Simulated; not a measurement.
According to the unnamed program at the HSE06 level (PAW), La2O3 in the La2O3 or Ni2Al3 type structure (P-3m1) relaxes to a = 3.919 Å, c = 6.139 Å. O on 2d has 4 nearest neighbours from 2.36 Å (tetrahedral); O on 1a has 6 nearest neighbours from 2.73 Å (octahedral).

It is gapped at this level: 5.28 eV (indirect). The valence maximum lies on the H–A line, 25 % of the way from H and the conduction minimum at K (2 equivalent valleys). Gap from HSE06 with spin–orbit coupling: 5.27 eV (at the special points and the edges found without it).

The bulk modulus is 117 GPa. Bader charges are La +2.14, O -1.47 to -1.40 e.

Measured, for comparison: gap (eV) 5.50 [optical gap; temperature not stated; phase assumed; as given in arXiv:1208.0503] against 5.28 (5.27 with spin–orbit coupling); a (Å) 3.934 [room temperature; 300 K; as given in Juan A. Santana, Jaron T. Krogel, Paul R. C. Kent et al., The Journal of Chemical Physics (2016), arXiv:1608.06321] against 3.919; c (Å) 6.130 [temperature not stated; as given in arXiv:1107.4261] against 6.139. The calculation is for a static lattice.

The HSE06 relaxation kept the symmetry of its start. The hybrid was solved on a coarse mesh, the path and, where they were found, the r²SCAN edge points; its band edges are the extreme levels among these. Spin–orbit coupling is left out wherever it is not named.

Potentials: the earlier of the program's two PAW sets. The files were generated under PBE; for other functionals the program regenerates the frozen cores, and for LDA and PBEsol the local potential too.
